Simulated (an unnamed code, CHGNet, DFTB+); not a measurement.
## Diamond, elastic constant C44

Reference value: 579 GPa (measured, low temperature, not corrected to a static lattice; as tabulated in Tanner et al. (2021), arXiv:2110.11888).

```
level (code)              value (GPa)  cell (Å³/atom)
------------------------  -----------  --------------
DFTB cp2k-nonscc (DFTB+)          606            5.68
DFTB cp2k-scc (DFTB+)             637            5.63
CHGNet-r²SCAN (CHGNet)            282            5.64
LDA (unnamed code)                        …            5.51
PBE (unnamed code)                        …            5.70
PBEsol (unnamed code)                   574            5.61
PBE-D3(BJ) (unnamed code)               574            5.63
r²SCAN (unnamed code)                     …            5.64
HSE06 (unnamed code)                    608            5.57
```

Q: Fill in the missing entries.

A: 
- LDA (unnamed code), value (GPa): 594
- PBE (unnamed code), value (GPa): 558
- r²SCAN (unnamed code), value (GPa): 587

Differences against the reference: DFTB cp2k-nonscc +4.7 %, DFTB cp2k-scc +10.0 %, CHGNet-r²SCAN -51 %, LDA +2.6 %, PBE -3.6 %, PBEsol -0.9 %, PBE-D3(BJ) -0.9 %, r²SCAN +1.4 %, HSE06 +5.0 %.

Nearest, and too close to rank with a margin of 5.0 % (twice that across the reference) picked here for doubts on the reference and the settings, and for temperature and zero-point motion: PBEsol (-0.9 %), PBE-D3(BJ) (-0.9 %), r²SCAN (+1.4 %), LDA (+2.6 %), PBE (-3.6 %), DFTB cp2k-nonscc (+4.7 %), HSE06 (+5.0 %). DFTB cp2k-scc (+10.0 %) is farther off than r²SCAN and LDA, which err on the same side. Farthest off: CHGNet-r²SCAN (-51 %). Within 20 %: DFTB cp2k-nonscc, DFTB cp2k-scc, LDA, PBE, PBEsol, PBE-D3(BJ), r²SCAN, HSE06. The least costly first-principles kind among them: DFT without exact exchange (LDA, PBE, PBEsol, PBE-D3(BJ), r²SCAN).

The reference has no zero-point or thermal correction, while the calculations are for a static lattice, so the differences are not the levels' errors alone.  DFTB cp2k-nonscc: this tight-binding set is not self-consistent in the charges. PBE-D3(BJ): the dispersion coefficients are held fixed in the derivatives. Each level is taken at its own relaxed cell. Cutoffs and k meshes differ between the levels. The unnamed code's density-functional and Hartree–Fock values are scalar-relativistic unless marked +SOC, with PAW data made under PBE.

Machine-learned potentials (CHGNet-r²SCAN) are trained on DFT data, which may include these solids.

Differences are worked out from the printed values.
